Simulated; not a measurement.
CaS (rock salt): measured values beside static-lattice DFT from the program (plane waves, PAW), each functional on its own relaxed cell.

Basis and source of the measured values:
- a, V: room temperature; as given in M J Lucero, T M Henderson, G E Scuseria, Journal of Physics Condensed Matter (2012), arXiv:1111.4515
- B₀: temperature not stated; as given in S. C. Rakesh Roshan, N. Yedukondalu, Rajmohan Muthaiah et al., ACS Applied Energy Materials (2021), arXiv:2110.13857
- gap: temperature not stated; as given in David Waroquiers, Aurélien Lherbier, Anna Miglio et al., Physical Review B (2013), arXiv:1302.6756
- ω_TO: temperature not stated; as given in Artem Chmeruk, Maribel Núñez-Valdez, Applied Physics A (2023), arXiv:2212.11645
- ΔH_f: room temperature; 298 K; as given in Yubo Zhang, Daniil A. Kitchaev, Julia Yang et al., npj Computational Materials (2018), doi:10.1038/s41524-018-0065-z

```tsv
quantity	measured	PBEsol	r²SCAN
a (Å)	5.689	5.633	___
V (Å³/atom)	23.02	22.34	___
B₀ (GPa)	64.0	61.6	___
gap (eV)	4.43	2.16	___
ω_TO (cm⁻¹)	229	–	___
ΔH_f (eV/atom)	-2.45	-2.22	___
```

Question: Complete the blanks.

Answer: 
- a (Å), r²SCAN: 5.696
- V (Å³/atom), r²SCAN: 23.10
- B₀ (GPa), r²SCAN: 61.4
- gap (eV), r²SCAN: 2.80
- ω_TO (cm⁻¹), r²SCAN: 229
- ΔH_f (eV/atom), r²SCAN: -2.46

Where the basis is not the static lattice, differences also hold thermal and zero-point effects, which the calculations leave out.

All cells were relaxed under the symmetry of their starts (and spin orders); stability against distortions was not tested throughout.

Potentials: the later of the program's two PAW sets.

The program is a plane-wave DFT code.

Formation energies count from the lowest solids of the elements computed at the same level, not from gases.
